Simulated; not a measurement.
**BH4 (doublet): wave-function methods side by side at distance H1–H2 along a hydrogen transfer = 1.311 Å, cc-pVDZ**

How much of the correlation energy of BH4 (doublet) does each wave-function method recover here?

Computed with an electronic-structure code, Gaussian basis. Level: cc-pVDZ, core rule «outside noble gas», up to 1 orbitals frozen.

Plan: UHF; CCSD(T) on ROHF; CCSD(T) on UHF; BCCD(T) on ROHF; CISD; CCSDT(Q) on ROHF; CCSDT(Q) on UHF; CCSDTQ on ROHF; CCSDTQ on UHF; CASSCF and MRCISD+Q, 3 electrons in 3 orbitals; CASSCF and NEVPT2, 3 electrons in 3 orbitals; Full CI.

2 further runs of the same task are left out: 2 for a known fault of the program.

**1. The system**

The geometry derives from fragments relaxed apart (PBE0/def2-TZVP) and kept rigid, so it is no stationary point. A hydrogen atom is moved between rigid fragments.

5 atoms, charge 0, spin multiplicity 2.

Atoms are counted from 1 here; the program's logs count them from 0.

Bond lengths: H2–B3 1.170 Å, B3–H4 1.191 Å, B3–H5 1.191 Å. Angles: H2–B3–H4 115.3°, H2–B3–H5 115.3°, H4–B3–H5 129.4°.

In the tables R marks a restricted open-shell determinant and U an unrestricted one; 'pair' is the active space of 3 electrons in 3 orbitals; energies count from the table's Hartree-Fock row.

**2. UHF**

File in.yaml:

```yaml
crystal:
  periodic: [false, false, false]
  atoms:
    - {symbol: H, position_ang: [-2.302209, 0.000000, 0.000000]}
    - {symbol: H, position_ang: [-0.991209, 0.000000, 0.000000]}
    - {symbol: B, position_ang: [0.178791, 0.000000, 0.000000]}
    - {symbol: H, position_ang: [0.687865, 0.000000, 1.077008]}
    - {symbol: H, position_ang: [0.687865, 0.000000, -1.077008]}
basis:
  gaussian: {orbitals: cc-pVDZ}
magnetization: {spin_polarized: true, initial_magnetization: 1}
hamiltonian: {xc: hf}
output: {orbitals: {seedname: orbitals}}
```

Started as:

```sh
$ dft run in.yaml --threads 1 --pin off --events-out ev --progress --plain --max-ram 4096MiB --backend cpu
```

Standard output:

```text
Functional definition: HF
  name "HF"
  cite "Fock, Z. Phys. 61, 126 (1930) doi:10.1007/BF01340294"
  parent pbe
  exchange = exact_x
  correlation = 0
305 factors; integrals over basis functions are off by at most 1.2e-3 eV
mean field evaluation 1: about -729.9822 eV, gradient 8.8e0 eV
mean field evaluation 2: about -729.9820 eV, gradient 8.7e0 eV
mean field evaluation 4: about -731.0808 eV, gradient 1.1e0 eV
mean field evaluation 8: about -731.1097 eV, gradient 3.4e-2 eV
mean field -731.10970061 eV, -26.8677859335 hartree, gradient 3.3e-5 eV, S^2 0.755710; 0 other end points of the search recorded, 0 dependent functions left out
reference -731.10970061 eV, -26.8677859335 hartree; 5, 4 occupied and 29, 30 virtual orbitals, 305 factors
Total energy: -731.10970061 eV, -26.8677859335 hartree
```

It took 0.12 s on 1 thread of AMD EPYC 7R13, shared host.

From the report: ⟨S²⟩ of the determinant 0.756 (pure doublet: 0.75).

**3. CCSD(T) on ROHF**

Changes to in.yaml since step 2:

```diff
@@ -10,4 +10,3 @@
   gaussian: {orbitals: cc-pVDZ}
-magnetization: {spin_polarized: true, initial_magnetization: 1}
-hamiltonian: {xc: hf}
-output: {orbitals: {seedname: orbitals}}
+magnetization: {spin_polarized: false, initial_magnetization: 1}
+correlation: {method: ccsd_t, electrons: outside_noble_gas}
```

The command is unchanged.

Standard output, shortened:

```text
Functional definition: HF
  name "HF"
  cite "Fock, Z. Phys. 61, 126 (1930) doi:10.1007/BF01340294"
  parent pbe
[...]
305 factors; integrals over basis functions are off by at most 1.2e-3 eV
[...]
mean field -731.05900222 eV, -26.8659228020 hartree, gradient 2.5e-6 eV, S^2 0.750000; 0 other end points of the search recorded, 0 dependent functions left out
[...]
1 core orbitals not correlated: weight in the atoms' cores, before any rotation towards them, 1.000 or more for the frozen orbitals, at most 0.000 for the correlated occupied ones
reference -731.05900222 eV, -26.8659228020 hartree; 4, 3 occupied and 29, 30 virtual orbitals, 305 factors
second order -2.63864006 eV of doubles, -0.02861202 eV of singles
cycle   1  -3.18385445 eV  change   -5.2e-1 eV  update   4.7e-2
[...]
cycle   9  -3.36721547 eV  change    4.6e-6 eV  update   5.7e-6
perturbative correction -0.04835614 eV, -0.0017770555 hartree
Total energy: -734.47457383 eV, -26.9914427435 hartree
```

Run time: 0.55 s. Hardware: 1 thread of AMD EPYC 7R13, shared host.

From the report: correlation -3.4156 eV; T1 0.017; largest double amplitude 0.04.

**4. CCSD(T) on UHF**

Changes to in.yaml since step 3:

```diff
@@ -10,3 +10,3 @@
   gaussian: {orbitals: cc-pVDZ}
-magnetization: {spin_polarized: false, initial_magnetization: 1}
+magnetization: {spin_polarized: true, initial_magnetization: 1}
 correlation: {method: ccsd_t, electrons: outside_noble_gas}
```

Launched as before.

Standard output, shortened:

```text
Functional definition: HF
  name "HF"
  cite "Fock, Z. Phys. 61, 126 (1930) doi:10.1007/BF01340294"
  parent pbe
[...]
305 factors; integrals over basis functions are off by at most 1.2e-3 eV
[...]
mean field -731.10970061 eV, -26.8677859335 hartree, gradient 2.8e-6 eV, S^2 0.755710; 1 other end points of the search recorded, 0 dependent functions left out
1 core orbitals not correlated: weight in the atoms' cores, before any rotation towards them, 1.000 or more for the frozen orbitals, at most 0.000 for the correlated occupied ones
reference -731.10970061 eV, -26.8677859335 hartree; 4, 3 occupied and 29, 30 virtual orbitals, 305 factors
second order -2.62339963 eV of doubles, -0.00000000 eV of singles
cycle   1  -3.13663676 eV  change   -5.1e-1 eV  update   4.6e-2
[...]
cycle   9  -3.31716984 eV  change    4.8e-6 eV  update   4.8e-6
perturbative correction -0.04775313 eV, -0.0017548953 hartree
Total energy: -734.47462359 eV, -26.9914445721 hartree
```

It took 0.58 s on 1 thread of AMD EPYC 7R13, shared host.

From the report: ⟨S²⟩ of the determinant 0.756 (pure doublet: 0.75); correlation -3.3649 eV; T1 0.009; largest double amplitude 0.04.

**5. BCCD(T) on ROHF**

Changes to in.yaml since step 4:

```diff
@@ -10,3 +10,3 @@
   gaussian: {orbitals: cc-pVDZ}
-magnetization: {spin_polarized: true, initial_magnetization: 1}
-correlation: {method: ccsd_t, electrons: outside_noble_gas}
+magnetization: {spin_polarized: false, initial_magnetization: 1}
+correlation: {method: bccd_t, electrons: outside_noble_gas}
```

Same command.

Standard output, shortened:

```text
Functional definition: HF
  name "HF"
  cite "Fock, Z. Phys. 61, 126 (1930) doi:10.1007/BF01340294"
  parent pbe
[...]
305 factors; integrals over basis functions are off by at most 1.2e-3 eV
[...]
mean field -731.05900222 eV, -26.8659228020 hartree, gradient 2.5e-6 eV, S^2 0.750000; 0 other end points of the search recorded, 0 dependent functions left out
[...]
1 core orbitals not correlated: weight in the atoms' cores, before any rotation towards them, 1.000 or more for the frozen orbitals, at most 0.000 for the correlated occupied ones
reference -731.05900222 eV, -26.8659228020 hartree; 4, 3 occupied and 29, 30 virtual orbitals, 305 factors
second order -2.63864006 eV of doubles, -0.02861202 eV of singles
cycle   1  -3.19192764 eV  change   -5.2e-1 eV  update   4.7e-2
[...]
cycle   9  -3.36676973 eV  change    3.9e-6 eV  update   5.8e-6
perturbative correction -0.04882222 eV, -0.0017941835 hartree
Total energy: -734.47459417 eV, -26.9914434910 hartree
```

Wall time 0.77 s (1 thread of AMD EPYC 7R13, shared host).

From the report: correlation -3.4156 eV; largest double amplitude 0.04.

**6. CISD**

Changes to in.yaml since step 5:

```diff
@@ -11,2 +11,2 @@
 magnetization: {spin_polarized: false, initial_magnetization: 1}
-correlation: {method: bccd_t, electrons: outside_noble_gas}
+correlation: {active_space: {ras: {orbitals: [3, 1, 29], electrons: 7, max_holes: 2, max_particles: 2}, fixed_orbitals: true}}
```

Launched as before.

Standard output:

```text
Functional definition: HF
  name "HF"
  cite "Fock, Z. Phys. 61, 126 (1930) doi:10.1007/BF01340294"
  parent pbe
  exchange = exact_x
  correlation = 0
305 factors; integrals over basis functions are off by at most 1.2e-3 eV
mean field evaluation 1: about -729.9516 eV, gradient 1.0e1 eV
mean field evaluation 2: about -729.9514 eV, gradient 1.0e1 eV
mean field evaluation 4: about -731.0428 eV, gradient 9.4e-1 eV
mean field evaluation 8: about -731.0590 eV, gradient 3.5e-5 eV
mean field -731.05900222 eV, -26.8659228020 hartree, gradient 2.5e-6 eV, S^2 0.750000; 0 other end points of the search recorded, 0 dependent functions left out
reference -731.05900222 eV, -26.8659228020 hartree; 5, 4 occupied and 29, 30 virtual orbitals, 305 factors
state -734.31491286 eV, -26.9855753112 hartree
Total energy: -734.31491286 eV, -26.9855753112 hartree
```

It took 0.58 s on 1 thread of AMD EPYC 7R13, shared host.

From the report: 6,194 determinants.

**7. CCSDT(Q) on ROHF**

Changes to in.yaml since step 6:

```diff
@@ -11,2 +11,2 @@
 magnetization: {spin_polarized: false, initial_magnetization: 1}
-correlation: {active_space: {ras: {orbitals: [3, 1, 29], electrons: 7, max_holes: 2, max_particles: 2}, fixed_orbitals: true}}
+correlation: {method: ccsdt_q, electrons: outside_noble_gas}
```

Launched as before.

Standard output, shortened:

```text
Functional definition: HF
  name "HF"
  cite "Fock, Z. Phys. 61, 126 (1930) doi:10.1007/BF01340294"
  parent pbe
[...]
603 factors; integrals over basis functions are off by at most 2.0e-7 eV
[...]
mean field -731.05900543 eV, -26.8659229198 hartree, gradient 2.5e-6 eV, S^2 0.750000; 0 other end points of the search recorded, 0 dependent functions left out
[...]
1 core orbitals not correlated: weight in the atoms' cores, before any rotation towards them, 1.000 or more for the frozen orbitals, at most 0.000 for the correlated occupied ones
reference -731.05900543 eV, -26.8659229198 hartree; 4, 3 occupied and 29, 30 virtual orbitals, 603 factors
second order -2.63865526 eV of doubles, -0.02861200 eV of singles
cycle   1  -3.18384194 eV  change   -5.2e-1 eV  update   5.0e-2
[...]
cycle  13  -3.42699970 eV  change    1.5e-7 eV  update   4.8e-7
perturbative correction -0.00113632 eV, -0.0000417590 hartree
Total energy: -734.48714145 eV, -26.9919045949 hartree
```

Wall time 4.8 s (1 thread of AMD EPYC 7R13, shared host).

From the report: correlation -3.4281 eV; T1 0.017; largest double amplitude 0.04.

**8. CCSDT(Q) on UHF**

Changes to in.yaml since step 7:

```diff
@@ -10,3 +10,3 @@
   gaussian: {orbitals: cc-pVDZ}
-magnetization: {spin_polarized: false, initial_magnetization: 1}
+magnetization: {spin_polarized: true, initial_magnetization: 1}
 correlation: {method: ccsdt_q, electrons: outside_noble_gas}
```

Launched as before.

Standard output, shortened:

```text
Functional definition: HF
  name "HF"
  cite "Fock, Z. Phys. 61, 126 (1930) doi:10.1007/BF01340294"
  parent pbe
[...]
603 factors; integrals over basis functions are off by at most 2.0e-7 eV
[...]
mean field -731.10970366 eV, -26.8677860457 hartree, gradient 2.8e-6 eV, S^2 0.755710; 1 other end points of the search recorded, 0 dependent functions left out
1 core orbitals not correlated: weight in the atoms' cores, before any rotation towards them, 1.000 or more for the frozen orbitals, at most 0.000 for the correlated occupied ones
reference -731.10970366 eV, -26.8677860457 hartree; 4, 3 occupied and 29, 30 virtual orbitals, 603 factors
second order -2.62341512 eV of doubles, -0.00000000 eV of singles
cycle   1  -3.13662465 eV  change   -5.1e-1 eV  update   4.9e-2
[...]
cycle  13  -3.37634100 eV  change    1.2e-7 eV  update   4.5e-7
perturbative correction -0.00113144 eV, -0.0000415797 hartree
Total energy: -734.48717611 eV, -26.9919058686 hartree
```

Wall time 4.1 s (1 thread of AMD EPYC 7R13, shared host).

From the report: ⟨S²⟩ of the determinant 0.756 (pure doublet: 0.75); correlation -3.3775 eV; T1 0.009; largest double amplitude 0.04.

(Continued in part 2 of 2.)
